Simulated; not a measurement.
System: 1T (CdI2-type) PtSe₂. Method: r²SCAN+rVV10 (PAW).

Run with plane-wave cutoff 500 eV, 12×12×8 k mesh (along the axes of the cell as run), Fermi–Dirac smearing 0.05 eV, scalar-relativistic PAW data made under PBE.

Computed at the level's own relaxed cell.

Q: Give the computed volume per atom, lattice parameter a and c axis length.

A: 
volume per atom: 21.16 Å³/atom
lattice parameter a: 3.730 Å
c axis length: 5.268 Å

The run finds no gap.

Measured, for comparison: lattice constant a 3.727 Å (temperature not stated, not corrected to a static lattice; as tabulated in Björkman (2014), arXiv:1406.2436); lattice parameter c 5.074 Å (temperature not stated, zero-point anharmonic expansion removed (computed with revB86b-DF2); no thermal correction; as tabulated in Björkman (2014), arXiv:1406.2436). Computed (rounded) less measured: lattice constant a +0.1 %, lattice parameter c +3.8 %.

Spin–orbit coupling is not included.

Computed values are for the static lattice.

The program is an electronic-structure code.
